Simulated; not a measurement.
According to DFT-PBE with PAW potentials, BeTe in the zinc blende structure (F-43m) relaxes to a = 5.664 Å. Be has 4 nearest neighbours from 2.45 Å (tetrahedral); Te has 4 nearest neighbours from 2.45 Å (tetrahedral). Against the elements it lies at -363 meV/atom, with no fitted shifts.

The Kohn–Sham gap is 2.03 eV (indirect). The valence maximum lies at Γ and the conduction minimum at X (3 equivalent valleys). The electron mass is 0.26, 0.26, 1.9 mₑ (principal values).

The bulk modulus is 56.4 GPa.

Measured, for comparison: gap (eV) 2.80 [temperature not stated; as given in arXiv:1807.05623] against 2.03 (no spin–orbit coupling); a (Å) 5.626 [temperature not stated; as given in Fabio Bernardini, Maria Peressi, Vincenzo Fiorentini, Physical review. B, Condensed matter (2000), arXiv:cond-mat/0007180] against 5.664; B₀ (GPa) 67.0 [room temperature; as given in arXiv:2303.01780] against 56.4. The calculation is for a static lattice.

The PBE relaxation kept the symmetry of its start. The volume moved by 30 % from the start of the relaxation. The references are the lowest solids computed at this level, not always the standard phases. Scalar-relativistic: spin–orbit coupling is off unless named, which matters more the heavier the elements.

Potentials: the later of the program's two PAW sets.
